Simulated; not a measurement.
Consider the following.

SnO:
```
SnO
1.0
    3.83822     0.00000     0.00000
    0.00000     3.83822     0.00000
    0.00000     0.00000     4.76177
Sn O
2 2
Direct
  0.00000   0.50000   0.24314
  0.50000   0.00000   0.75686
  0.50000   0.50000   0.00000
  0.00000   0.00000   0.00000
```

This is the PBE+D3(BJ)-relaxed structure.

All from PBE+D3(BJ) in a plane-wave PAW code, unless another level is named. Give the electronic character.

no gap, with almost no states at the Fermi level (zero-gap or semimetallic).

What about the formation energy from the elements (no fitted shifts)?

-1.28 eV/atom.

Predict the gap with spin–orbit coupling.

none (metallic).

Space group P4/nmm. The cell was relaxed with PBE+D3(BJ) under the symmetry of its start. The measured gap is 0.70 eV (temperature not stated; as given in David Waroquiers, Aurélien Lherbier, Anna Miglio et al., Physical Review B (2013), arXiv:1302.6756), which this level misses. The references are the lowest solids computed at this level, not always the standard phases (solids in place of the gases). Scalar-relativistic: spin–orbit coupling is off unless named, which matters more the heavier the elements.

Potentials: the later of the program's two PAW sets.
